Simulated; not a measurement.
# BCl+ (doublet): inputs that go wrong at distance B1–Cl2 = 2.172 Å

2 inputs are run for BCl+ (doublet) as typed; the log has to tell whether the result can be used and what must change.

The runs use an electronic-structure code, Gaussian basis; the settings change from run to run.

14 further runs of the same task are left out: 14 that didn't finish.

### 1 The geometry

The geometry derives from a PBE0/def2-TZVP stationary point (not a proven minimum). One bond is set to the value named and the two fragments are kept rigid.

2 atoms, charge 1, spin multiplicity 2.

Atoms are counted from 1 here; the program's logs count them from 0.

No contacts short enough for the rule that draws bonds.

### 2 Input 1

in.yaml

```yaml
crystal:
  periodic: [false, false, false]
  atoms:
    - {symbol: B, position_ang: [0.000000, 0.000000, 0.000000]}
    - {symbol: Cl, position_ang: [0.000000, 0.000000, 2.172000]}
basis:
  gaussian: {orbitals: 6-31G, point_charges: [{charge: 1.00, position_ang: [3.349, -0.093, -0.253]}]}
total_charge: 1
magnetization: {spin_polarized: false, initial_magnetization: 1}
correlation: {active_space: {ras: {orbitals: [4, 1, 11], electrons: 10, max_holes: 2, max_particles: 2}, fixed_orbitals: true}}
accuracy: high
```

Run with:

```
dft run in.yaml --threads 1 --pin off --events-out ev --progress --plain --max-ram 2393MiB
```

What it wrote:

```text
Functional definition: HF
  name "HF"
  cite "Fock, Z. Phys. 61, 126 (1930) doi:10.1007/BF01340294"
  parent pbe
  exchange = exact_x
  correlation = 0
446 factors; integrals over basis functions are off by at most 4.1e-9 eV
mean field evaluation 1: about -13152.0477 eV, gradient 2.7e1 eV
mean field evaluation 2: about -13152.0945 eV, gradient 2.6e1 eV
mean field evaluation 4: about -13156.9741 eV, gradient 3.1e0 eV
mean field evaluation 8: about -13157.1063 eV, gradient 1.3e-1 eV
mean field evaluation 16: about -13156.6439 eV, gradient 3.6e0 eV
mean field evaluation 32: about -13154.0919 eV, gradient 2.4e1 eV
mean field evaluation 64: about -13157.1088 eV, gradient 1.3e-1 eV
mean field evaluation 96: about -13157.2679 eV, gradient 2.3e-2 eV
mean field evaluation 128: about -13157.3102 eV, gradient 8.4e-1 eV
mean field -13157.34684935 eV, -483.5235783435 hartree, gradient 2.1e-8 eV, S^2 0.750000; 14 other end points of the search recorded, 0 dependent functions left out
reference -13157.34684935 eV, -483.5235783435 hartree; 11, 10 occupied and 11, 12 virtual orbitals, 446 factors
Error: 10 electrons in 16 orbitals form no window around the highest filled level of the reference
```

Wall time 0.51 s (1 thread of AMD EPYC 7R43, shared host).

**Diagnosis.** The run stopped with an error. The electron count of the restricted space is wrong. To mend it, count the correlated electrons again.

### 3 Input 2

in.yaml

```yaml
crystal:
  periodic: [false, false, false]
  atoms:
    - {symbol: B, position_ang: [0.000000, 0.000000, 0.000000]}
    - {symbol: Cl, position_ang: [0.000000, 0.000000, 2.172000]}
basis:
  gaussian: {orbitals: 6-31G}
total_charge: 1
magnetization: {spin_polarized: false, initial_magnetization: 1}
hamiltonian: {xc: {name: PBE0}}
correlation: {method: mp2, frozen_orbitals: {B: 20}}
output: {forces: true}
```

The command is unchanged.

What it wrote:

```text
Functional definition: PBE0
  name "PBE0"
  cite "Adamo & Barone, J. Chem. Phys. 110, 6158 (1999) doi:10.1063/1.478522"
  cite "Perdew, Burke & Ernzerhof, Phys. Rev. Lett. 77, 3865 (1996) doi:10.1103/PhysRevLett.77.3865"
  parent pbe
  parameter a = 0.25
  parameter kappa = 0.804
  parameter beta = 0.06672455060314922
  exchange = (1 - a)*pbe_x(kappa = kappa, mu = beta*pi^2/3) + a*exact_x
  correlation = pbe_c(beta = beta)
Error: "frozen_orbitals" has no count for Cl
```

Wall time 0.09 s (1 thread of AMD EPYC 7R43, shared host).

**Diagnosis.** The run was refused. The frozen-orbital counts are incomplete or too large. Cure: leave frozen_orbitals out, or give each element a count that its core has.

### 4 Summary

```tsv
input	level	ended	cause	time
1	CISD/6-31G	stopped by an error	the electron count of the restricted space is wrong	0.51 s
2	MP2/6-31G	refused	the frozen-orbital counts are incomplete or too large	0.09 s
```

1 stopped by an error, 1 refused.
